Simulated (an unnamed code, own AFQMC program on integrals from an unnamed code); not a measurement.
**SiH₃Cl (singlet): quantum Monte Carlo beside coupled cluster at distance Cl1–H2 along a hydrogen transfer = 1.279 Å, cc-pVTZ**

Aim: compute SiH₃Cl (singlet) with auxiliary-field quantum Monte Carlo on the same integrals as coupled cluster, and set the energies side by side.

Program: unnamed code, Gaussian basis, and an in-house AFQMC program on its integrals; all values are calculated. Level of theory: cc-pVTZ, frozen cores. These are calculated values, not measurements.

The runs, in order: PBE (unrestricted); CCSD(T) on RHF; r2SCAN (unrestricted); PBE0 (unrestricted); CCSDT(Q) on RHF; B3LYP (unrestricted); CCSD(T) on RHF; CCSD(T) on RHF; wB97M-V (unrestricted); B2PLYP (unrestricted); Phaseless AFQMC, CISD trial on RHF; Phaseless AFQMC, single-determinant trial on RHF; UHF; CCSD(T) on UHF; CCSDT(Q) on UHF; Phaseless AFQMC, CISD trial on UHF; Phaseless AFQMC, single-determinant trial on UHF.

**1. The geometry**

The geometry derives from fragments relaxed apart (PBE0/def2-TZVP) and kept rigid, so it is no stationary point. A hydrogen atom is moved between rigid fragments.

5 atoms, charge 0, spin multiplicity 1.

Atoms are counted from 1 here; the program's logs count them from 0.

Bond lengths: Cl1–H2 1.279 Å, Si3–H4 1.526 Å, Si3–H5 1.526 Å. Angles: H4–Si3–H5 91.2°.

**2. PBE (unrestricted)**

File in.yaml:

```yaml
crystal:
  periodic: [false, false, false]
  atoms:
    - {symbol: Cl, position_ang: [-1.448406, 0.026478, 0.000000]}
    - {symbol: H, position_ang: [-0.169606, 0.026478, 0.000000]}
    - {symbol: Si, position_ang: [1.670594, 0.026478, 0.000000]}
    - {symbol: H, position_ang: [2.282775, -0.847806, 1.090012]}
    - {symbol: H, position_ang: [2.282775, -0.847806, -1.090012]}
basis:
  gaussian: {orbitals: cc-pVTZ}
magnetization: {spin_polarized: true, initial_magnetization: 0}
hamiltonian: {xc: {name: PBE}}
output: {orbitals: {seedname: orbitals}}
```

Run with:

```bash
$ dft run in.yaml --threads 1 --pin off --events-out ev --progress --plain --max-ram 5120MiB --backend cpu
```

Standard output:

```text
Functional definition: PBE
  name "PBE"
  cite "Perdew, Burke & Ernzerhof, Phys. Rev. Lett. 77, 3865 (1996) doi:10.1103/PhysRevLett.77.3865"
  parent pbe
  parameter kappa = 0.804
  parameter beta = 0.06672455060314922
  exchange = pbe_x(kappa = kappa, mu = beta*pi^2/3)
  correlation = pbe_c(beta = beta)
728 factors; their error is unknown
mean field evaluation 1: about -20437.0184 eV, gradient 1.3e1 eV
mean field evaluation 2: about -20436.0079 eV, gradient 1.7e1 eV
mean field evaluation 4: about -20438.2027 eV, gradient 1.3e0 eV
mean field evaluation 8: about -20438.1867 eV, gradient 4.4e-2 eV
mean field evaluation 16: about -20438.1867 eV, gradient 2.3e-5 eV
mean field -20438.18671404 eV, -751.0895082406 hartree, gradient 5.8e-6 eV, S^2 0.000000; 1 other end points of the search recorded, 0 dependent functions left out
reference -20438.18674603 eV, -751.0895094159 hartree; 17, 17 occupied and 93, 93 virtual orbitals, 728 factors
Total energy: -20438.18674603 eV, -751.0895094159 hartree
```

Run time: 2.2 s. Hardware: 1 thread of AMD EPYC 7R13 (Zen 3), shared host; peak memory 0.72 GiB.

From the report: ⟨S²⟩ of the determinant 0.000 (pure singlet: 0.00).

**3. CCSD(T) on RHF**

in.yaml: that of step 2 with these lines changed.

```diff
@@ -10,4 +10,3 @@
   gaussian: {orbitals: cc-pVTZ}
-magnetization: {spin_polarized: true, initial_magnetization: 0}
-hamiltonian: {xc: {name: PBE}}
-output: {orbitals: {seedname: orbitals}}
+magnetization: {spin_polarized: false}
+correlation: {method: ccsd_t, electrons: outside_noble_gas, hamiltonian_folder: ham}
```

Run with:

```bash
$ dft run in.yaml --threads 1 --pin off --events-out ev --progress --plain --max-ram 15360MiB --backend cuda --devices 0, --max-vram 18GiB
```

Standard output, shortened:

```text
Functional definition: HF
  name "HF"
  cite "Fock, Z. Phys. 61, 126 (1930) doi:10.1007/BF01340294"
  parent pbe
[...]
635 factors; integrals over basis functions are off by at most 1.3e-3 eV
[...]
mean field -20411.50769190 eV, -750.1090722605 hartree, gradient 4.1e-6 eV, S^2 0.000000; 0 other end points of the search recorded, 0 dependent functions left out; unrestricted orbitals would lower it
10 core orbitals not correlated: weight in the atoms' cores, before any rotation towards them, 1.000 or more for the frozen orbitals, at most 0.000 for the correlated occupied ones
reference -20411.50769190 eV, -750.1090722605 hartree; 7, 7 occupied and 93, 93 virtual orbitals, 635 factors
second order -8.88728895 eV of doubles, -0.00000000 eV of singles
cycle   1  -9.70713041 eV  change   -8.2e-1 eV  update   7.4e-2
[...]
cycle  12  -10.06033863 eV  change   -3.1e-6 eV  update   8.2e-6
perturbative correction -0.37993617 eV, -0.0139623967 hartree
Total energy: -20421.94796670 eV, -750.4927452826 hartree
```

It took 4.8 s on 1 × NVIDIA H100 80GB HBM3 with 1 thread of AMD EPYC 7R13 (Zen 3), shared host; peak host memory 0.79 GiB.

From the report: correlation -10.4403 eV; T1 0.012; largest double amplitude 0.10.

This run also writes the integrals to the folder ham.

**4. r2SCAN (unrestricted)**

in.yaml: that of step 3 with these lines changed.

```diff
@@ -10,3 +10,3 @@
   gaussian: {orbitals: cc-pVTZ}
-magnetization: {spin_polarized: false}
-correlation: {method: ccsd_t, electrons: outside_noble_gas, hamiltonian_folder: ham}
+magnetization: {spin_polarized: true, initial_magnetization: 0}
+hamiltonian: {xc: {name: r2SCAN}}
```

Run with:

```bash
$ dft run in.yaml --threads 1 --pin off --events-out ev --progress --plain --max-ram 5120MiB --backend cpu
```

Standard output, shortened:

```text
Functional definition: r2SCAN
  name "r2SCAN"
  cite "Furness, Kaplan, Ning, Perdew & Sun, J. Phys. Chem. Lett. 11, 8208 (2020) doi:10.1021/acs.jpclett.0c02405"
  cite "Furness, Kaplan, Ning, Perdew & Sun, J. Phys. Chem. Lett. 11, 9248 (2020) doi:10.1021/acs.jpclett.0c03077"
  parent r2scan
[...]
728 factors; their error is unknown
[...]
mean field -20445.78024119 eV, -751.3685652162 hartree, gradient 1.5e-5 eV, S^2 0.122064; 3 other end points of the search recorded, 0 dependent functions left out
reference -20445.78025237 eV, -751.3685656269 hartree; 17, 17 occupied and 93, 93 virtual orbitals, 728 factors
Total energy: -20445.78025237 eV, -751.3685656269 hartree
```

Wall time 12 s (1 thread of AMD EPYC 7R13 (Zen 3), shared host); peak memory 0.72 GiB.

From the report: ⟨S²⟩ of the determinant 0.122 (pure singlet: 0.00).

**5. PBE0 (unrestricted)**

in.yaml: that of step 4 with these lines changed.

```diff
@@ -11,2 +11,3 @@
 magnetization: {spin_polarized: true, initial_magnetization: 0}
-hamiltonian: {xc: {name: r2SCAN}}
+hamiltonian: {xc: {name: PBE0}}
+output: {orbitals: {seedname: orbitals}}
```

Same command.

Standard output:

```text
Functional definition: PBE0
  name "PBE0"
  cite "Adamo & Barone, J. Chem. Phys. 110, 6158 (1999) doi:10.1063/1.478522"
  cite "Perdew, Burke & Ernzerhof, Phys. Rev. Lett. 77, 3865 (1996) doi:10.1103/PhysRevLett.77.3865"
  parent pbe
  parameter a = 0.25
  parameter kappa = 0.804
  parameter beta = 0.06672455060314922
  exchange = (1 - a)*pbe_x(kappa = kappa, mu = beta*pi^2/3) + a*exact_x
  correlation = pbe_c(beta = beta)
763 factors; their error is unknown
mean field evaluation 1: about -20439.1778 eV, gradient 9.5e0 eV
mean field evaluation 2: about -20439.2687 eV, gradient 9.6e0 eV
mean field evaluation 4: about -20439.8131 eV, gradient 3.6e-1 eV
mean field evaluation 8: about -20439.9219 eV, gradient 9.4e-3 eV
mean field evaluation 16: about -20439.9219 eV, gradient 1.0e-5 eV
mean field -20439.92187891 eV, -751.1532743734 hartree, gradient 7.5e-6 eV, S^2 0.000000; 1 other end points of the search recorded, 0 dependent functions left out
reference -20439.92190312 eV, -751.1532752630 hartree; 17, 17 occupied and 93, 93 virtual orbitals, 763 factors
Total energy: -20439.92190312 eV, -751.1532752630 hartree
```

Run time: 5.5 s. Hardware: 1 thread of AMD EPYC 7R13 (Zen 3), shared host; peak memory 0.72 GiB.

From the report: ⟨S²⟩ of the determinant 0.000 (pure singlet: 0.00).

**6. CCSDT(Q) on RHF**

in.yaml: that of step 5 with these lines changed.

```diff
@@ -10,4 +10,3 @@
   gaussian: {orbitals: cc-pVTZ}
-magnetization: {spin_polarized: true, initial_magnetization: 0}
-hamiltonian: {xc: {name: PBE0}}
-output: {orbitals: {seedname: orbitals}}
+magnetization: {spin_polarized: false}
+correlation: {method: ccsdt_q, electrons: outside_noble_gas}
```

Run with:

```bash
$ dft run in.yaml --threads 1 --pin off --events-out ev --progress --plain --max-ram 15360MiB --backend cuda --devices 0, --max-vram 18GiB
```

Standard output, shortened:

```text
Functional definition: HF
  name "HF"
  cite "Fock, Z. Phys. 61, 126 (1930) doi:10.1007/BF01340294"
  parent pbe
[...]
1343 factors; integrals over basis functions are off by at most 2.3e-7 eV
[...]
mean field -20411.50771409 eV, -750.1090730759 hartree, gradient 4.2e-6 eV, S^2 0.000000; 0 other end points of the search recorded, 0 dependent functions left out; unrestricted orbitals would lower it
10 core orbitals not correlated: weight in the atoms' cores, before any rotation towards them, 1.000 or more for the frozen orbitals, at most 0.000 for the correlated occupied ones
reference -20411.50771409 eV, -750.1090730759 hartree; 7, 7 occupied and 93, 93 virtual orbitals, 1343 factors
second order -8.88732541 eV of doubles, -0.00000000 eV of singles
cycle   1  -9.70710576 eV  change   -8.2e-1 eV  update   8.9e-2
[...]
cycle  18  -10.47792069 eV  change    3.4e-7 eV  update   1.0e-6
perturbative correction -0.01906976 eV, -0.0007008009 hartree
Total energy: -20422.00470455 eV, -750.4948303601 hartree
```

Run time: 20 s. Hardware: 1 × NVIDIA H100 80GB HBM3 with 1 thread of AMD EPYC 7R13 (Zen 3), shared host; peak host memory 0.82 GiB.

From the report: correlation -10.4970 eV; T1 0.012; largest double amplitude 0.13.

**7. B3LYP (unrestricted)**

in.yaml: that of step 6 with these lines changed.

```diff
@@ -10,3 +10,3 @@
   gaussian: {orbitals: cc-pVTZ}
-magnetization: {spin_polarized: false}
-correlation: {method: ccsdt_q, electrons: outside_noble_gas}
+magnetization: {spin_polarized: true, initial_magnetization: 0}
+hamiltonian: {xc: {name: B3LYP}}
```

Run with:

```bash
$ dft run in.yaml --threads 1 --pin off --events-out ev --progress --plain --max-ram 5120MiB --backend cpu
```

Standard output, shortened:

```text
Functional definition: B3LYP
  name "B3LYP"
  cite "Stephens, Devlin, Chabalowski & Frisch, J. Phys. Chem. 98, 11623 (1994) doi:10.1021/j100096a001"
  cite "Becke, Phys. Rev. A 38, 3098 (1988) doi:10.1103/PhysRevA.38.3098"
  cite "Lee, Yang & Parr, Phys. Rev. B 37, 785 (1988) doi:10.1103/PhysRevB.37.785"
  cite "Vosko, Wilk & Nusair, Can. J. Phys. 58, 1200 (1980) doi:10.1139/p80-159"
[...]
752 factors; their error is unknown
[...]
mean field -20448.70146390 eV, -751.4759181705 hartree, gradient 1.7e-5 eV, S^2 0.000000; 1 other end points of the search recorded, 0 dependent functions left out
reference -20448.70168489 eV, -751.4759262920 hartree; 17, 17 occupied and 93, 93 virtual orbitals, 752 factors
Total energy: -20448.70168489 eV, -751.4759262920 hartree
```

Wall time 6.5 s (1 thread of AMD EPYC 7R13 (Zen 3), shared host); peak memory 0.72 GiB.

From the report: ⟨S²⟩ of the determinant 0.000 (pure singlet: 0.00).

**8. CCSD(T) on RHF**

in.yaml: that of step 7 with these lines changed.

```diff
@@ -9,4 +9,4 @@
 basis:
-  gaussian: {orbitals: cc-pVTZ}
-magnetization: {spin_polarized: true, initial_magnetization: 0}
-hamiltonian: {xc: {name: B3LYP}}
+  gaussian: {orbitals: def2-TZVPP}
+magnetization: {spin_polarized: false}
+correlation: {method: ccsd_t, electrons: outside_noble_gas}
```

Run with:

```bash
$ dft run in.yaml --threads 1 --pin off --events-out ev --progress --plain --max-ram 15360MiB --backend cuda --devices 0, --max-vram 18GiB
```

Standard output, shortened:

```text
Functional definition: HF
  name "HF"
  cite "Fock, Z. Phys. 61, 126 (1930) doi:10.1007/BF01340294"
  parent pbe
[...]
722 factors; integrals over basis functions are off by at most 1.2e-3 eV
[...]
mean field -20411.19212593 eV, -750.0974754249 hartree, gradient 4.1e-6 eV, S^2 0.000000; 0 other end points of the search recorded, 0 dependent functions left out; unrestricted orbitals would lower it
10 core orbitals not correlated: weight in the atoms' cores, before any rotation towards them, 1.000 or more for the frozen orbitals, at most 0.000 for the correlated occupied ones
reference -20411.19212593 eV, -750.0974754249 hartree; 7, 7 occupied and 109, 109 virtual orbitals, 722 factors
second order -8.93079512 eV of doubles, -0.00000000 eV of singles
cycle   1  -9.75581078 eV  change   -8.3e-1 eV  update   7.5e-2
[...]
cycle  12  -10.11813648 eV  change   -3.8e-6 eV  update   8.3e-6
perturbative correction -0.38979289 eV, -0.0143246246 hartree
Total energy: -20421.70005531 eV, -750.4836347070 hartree
```

Wall time 7.5 s (1 × NVIDIA H100 80GB HBM3 with 1 thread of AMD EPYC 7R13 (Zen 3), shared host); peak host memory 0.79 GiB.

From the report: correlation -10.5079 eV; T1 0.012; largest double amplitude 0.10.

**9. CCSD(T) on RHF**

in.yaml: that of step 8 with these lines changed.

```diff
@@ -9,3 +9,3 @@
 basis:
-  gaussian: {orbitals: def2-TZVPP}
+  gaussian: {orbitals: "def2-QZVPP.json"}
 magnetization: {spin_polarized: false}
```

Launched as before.

Standard output, shortened:

```text
Functional definition: HF
  name "HF"
  cite "Fock, Z. Phys. 61, 126 (1930) doi:10.1007/BF01340294"
  parent pbe
[...]
1339 factors; integrals over basis functions are off by at most 1.0e-3 eV
[...]
mean field -20411.77994878 eV, -750.1190775165 hartree, gradient 3.0e-6 eV, S^2 0.000000; 0 other end points of the search recorded, 0 dependent functions left out; unrestricted orbitals would lower it
10 core orbitals not correlated: weight in the atoms' cores, before any rotation towards them, 1.000 or more for the frozen orbitals, at most 0.000 for the correlated occupied ones
reference -20411.77994878 eV, -750.1190775165 hartree; 7, 7 occupied and 213, 213 virtual orbitals, 1339 factors
second order -9.69907236 eV of doubles, -0.00000000 eV of singles
cycle   1  -10.41433857 eV  change   -7.2e-1 eV  update   7.4e-2
[...]
cycle  13  -10.77907299 eV  change   -8.5e-6 eV  update   3.5e-6
perturbative correction -0.45673168 eV, -0.0167845797 hartree
Total energy: -20423.01575345 eV, -750.5319857220 hartree
```

It took 4.6 s on 1 × NVIDIA H100 80GB HBM3 with 1 thread of AMD EPYC 7R13 (Zen 3), shared host; peak host memory 0.8 GiB.

From the report: correlation -11.2358 eV; T1 0.013; largest double amplitude 0.09.

**10. wB97M-V (unrestricted)**

in.yaml: that of step 9 with these lines changed.

```diff
@@ -9,4 +9,5 @@
 basis:
-  gaussian: {orbitals: "def2-QZVPP.json"}
-magnetization: {spin_polarized: false}
-correlation: {method: ccsd_t, electrons: outside_noble_gas}
+  gaussian: {orbitals: cc-pVTZ}
+magnetization: {spin_polarized: true, initial_magnetization: 0}
+hamiltonian: {xc: {name: wB97M-V}}
+output: {orbitals: {seedname: orbitals}}
```

Run with:

```bash
$ dft run in.yaml --threads 1 --pin off --events-out ev --progress --plain --max-ram 5120MiB --backend cpu
```

Standard output, shortened:

```text
Functional definition: wB97M-V
  name "wB97M-V"
  cite "Mardirossian & Head-Gordon, J. Chem. Phys. 144, 214110 (2016) doi:10.1063/1.4952647"
  cite "Becke, J. Chem. Phys. 107, 8554 (1997) doi:10.1063/1.475007"
  cite "Vydrov & Van Voorhis, J. Chem. Phys. 133, 244103 (2010) doi:10.1063/1.3521275"
  # Of w^i u^j: cxij and so on, Table III.
[...]
  gx(w, u) = 1 - cx + cx01*u + cx10*w
  gss(w, u) = css00 + css04*u^4 + css10*w + css20*w^2 + css43*w^4*u^3
  gos(w, u) = cos00 + cos10*w + (cos20 + cos21*u)*w^2 + (cos60 + cos61*u)*w^6
[...]
      + integral(e_c_pw_mod_opposite_spin*gos(b97_w_opposite, b97_u_opposite)) + vv10(b, c)
740 factors; their error is unknown
156 factors; integrals over basis functions are off by at most 6.5e-5 eV
[...]
mean field -20445.98136104 eV, -751.3759562341 hartree, gradient 2.6e-5 eV, S^2 0.000000; 1 other end points of the search recorded, 0 dependent functions left out
reference -20445.98140020 eV, -751.3759576734 hartree; 17, 17 occupied and 93, 93 virtual orbitals, 740 factors
Total energy: -20445.98140020 eV, -751.3759576734 hartree
```

It took 23 s on 1 thread of AMD EPYC 7R13 (Zen 3), shared host; peak memory 0.72 GiB.

From the report: ⟨S²⟩ of the determinant 0.000 (pure singlet: 0.00).

**11. B2PLYP (unrestricted)**

in.yaml: that of step 10 with these lines changed.

```diff
@@ -11,3 +11,3 @@
 magnetization: {spin_polarized: true, initial_magnetization: 0}
-hamiltonian: {xc: {name: wB97M-V}}
-output: {orbitals: {seedname: orbitals}}
+hamiltonian: {xc: {name: B2PLYP}}
+correlation: {electrons: outside_noble_gas}
```

Launched as before.

Standard output, shortened:

```text
Functional definition: B2PLYP
  name "B2PLYP"
  cite "Grimme, J. Chem. Phys. 124, 034108 (2006) doi:10.1063/1.2148954"
  cite "Becke, Phys. Rev. A 38, 3098 (1988) doi:10.1103/PhysRevA.38.3098"
  cite "Lee, Yang & Parr, Phys. Rev. B 37, 785 (1988) doi:10.1103/PhysRevB.37.785"
[...]
635 factors; integrals over basis functions are off by at most 1.3e-3 eV
[...]
mean field -20437.62649939 eV, -751.0689207318 hartree, gradient 7.6e-6 eV, S^2 0.092703; 3 other end points of the search recorded, 0 dependent functions left out
10 core orbitals not correlated: weight in the atoms' cores, before any rotation towards them, 1.000 or more for the frozen orbitals, at most 0.000 for the correlated occupied ones
reference -20437.62664047 eV, -751.0689259165 hartree; 7, 7 occupied and 93, 93 virtual orbitals, 635 factors
second order -10.79825278 eV of doubles, -0.00000000 eV of singles
Total energy: -20440.54216872 eV, -751.1760696035 hartree
```

It took 13 s on 1 thread of AMD EPYC 7R13 (Zen 3), shared host; peak memory 1.5 GiB.

From the report: ⟨S²⟩ of the determinant 0.093 (pure singlet: 0.00).

**12. Phaseless AFQMC, CISD trial on RHF**

It reads the integrals that the CCSD(T) run on this determinant wrote.

Run with:

```bash
$ afqmc ham --method phaseless --trial cisd --walkers 2100 --populations 20 --least-time 60 --time-step 0.005 --steps-per-block 50 --equilibration-blocks 28 --max-blocks 4000 --target-error 0.00022 --factor-cut 1e-05 --seed 5640 --release-times 0.24,0.51,0.99,1.62,2.4 --release-step 0.03 --release-every 3 --taylor-order 6
```

Standard output:

```text
orbitals 100  electrons 7 7  factors 624 of 635
reference energy -750.10907226 Eh
CCSD correlation -0.36971093 Eh in 14 cycles, weight of the determinant in the CISD state 0.8367
energy of the start -750.478778 Eh
 block  time / (1/Eh)  mean weight  energy / Eh
     1     0.250  0.9995  -750.471444
     2     0.500  0.9997  -750.476136
     3     0.750  1.0000  -750.480891
     4     1.000  0.9999  -750.484567
     5     1.250  1.0002  -750.487811
     6     1.500  0.9996  -750.489437
     7     1.750  1.0000  -750.489494
     8     2.000  0.9998  -750.490198
     9     2.250  1.0000  -750.492175
    10     2.500  1.0001  -750.494053
    11     2.750  0.9997  -750.493342
    13     3.250  0.9999  -750.493792
    15     3.750  1.0000  -750.493721
    17     4.250  0.9994  -750.494237
    19     4.750  0.9994  -750.493538
    21     5.250  0.9998  -750.494228
    23     5.750  0.9997  -750.495120
    25     6.250  0.9999  -750.495000
    27     6.750  1.0000  -750.495253
    29     7.250  1.0006  -750.494659
    31     7.750  1.0001  -750.495859
    33     8.250  1.0003  -750.494972
    35     8.750  0.9998  -750.493988
    37     9.250  1.0003  -750.493960
    39     9.750  0.9995  -750.492260
    41    10.250  1.0002  -750.492848
    43    10.750  1.0000  -750.492607
    45    11.250  1.0002  -750.492226
    47    11.750  1.0002  -750.493074
    49    12.250  1.0004  -750.493653
    51    12.750  1.0002  -750.494409
    53    13.250  1.0002  -750.493353
    55    13.750  1.0002  -750.494100
    57    14.250  1.0001  -750.492803
    59    14.750  0.9999  -750.494285
    61    15.250  1.0004  -750.492380
    63    15.750  1.0003  -750.493836
    65    16.250  1.0001  -750.494018
    67    16.750  0.9999  -750.494496
    69    17.250  1.0000  -750.494989
    71    17.750  1.0000  -750.494596
    73    18.250  0.9997  -750.494912
    75    18.750  1.0005  -750.494014
    77    19.250  0.9996  -750.493908
    79    19.750  1.0000  -750.492648
    81    20.250  1.0004  -750.493101
    83    20.750  1.0002  -750.492245
    85    21.250  1.0002  -750.495209
    87    21.750  0.9997  -750.495698
    89    22.250  1.0003  -750.495773
    91    22.750  0.9995  -750.496835
    93    23.250  0.9999  -750.495628
    95    23.750  0.9997  -750.495931
    97    24.250  1.0004  -750.495272
    99    24.750  0.9995  -750.494565
   101    25.250  1.0007  -750.494263
   103    25.750  1.0003  -750.493078
   105    26.250  1.0004  -750.493895
   107    26.750  0.9999  -750.494554
   109    27.250  0.9999  -750.495172
   111    27.750  1.0004  -750.496083
   113    28.250  0.9997  -750.492914
   115    28.750  0.9996  -750.494127
   117    29.250  1.0000  -750.493788
error from the spread of 20 populations
released: time / (1/Eh)  energy / Eh  error  mean overlap
  0.24  -750.494631  0.000205  0.9977
  0.51  -750.494762  0.000142  0.9967
  0.99  -750.494834  0.000182  0.9902
  1.62  -750.494852  0.000155  0.9884
  2.40  -750.495473  0.000452  0.9671
energy -750.494166 +/- 0.000207 Eh
```

Energy -20421.9866 ± 0.0056 eV. Caveats: constraint bias not in the error.

(Continued in part 2 of 2.)
